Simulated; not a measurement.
We consider rutile PbO2, described by r²SCAN (PAW).

Numerical settings: plane-wave cutoff 560 eV, 12×12×16 k mesh (along the axes of the cell as run), Fermi–Dirac smearing 0.05 eV, scalar-relativistic PAW data made under PBE.

Computed at the level's own relaxed cell.

Predict the equilibrium volume per atom, lattice parameter c, pressure derivative B′ of the bulk modulus and direct gap at Γ.


- equilibrium volume per atom: 14.11 Å³/atom
- lattice parameter c: 3.405 Å
- pressure derivative B′ of the bulk modulus: 5.9
- direct gap at Γ: 0.51 eV

Measured, for comparison: lattice parameter c 3.388 Å (room temperature, no zero-point or thermal correction; as tabulated in Hiroi (2015), arXiv:1503.02262). Computed (rounded) less measured: lattice parameter c +0.5 %.

Note: the bulk modulus comes from volumes at which shape and atoms were relaxed.

The gap at Γ is not the band gap: elsewhere on the k mesh the bands come within about 0.005 eV of each other, so the crystal is practically gapless at this level. Spin–orbit coupling is not included.

The computed numbers hold no vibrational or temperature effects.

The program is an electronic-structure code.
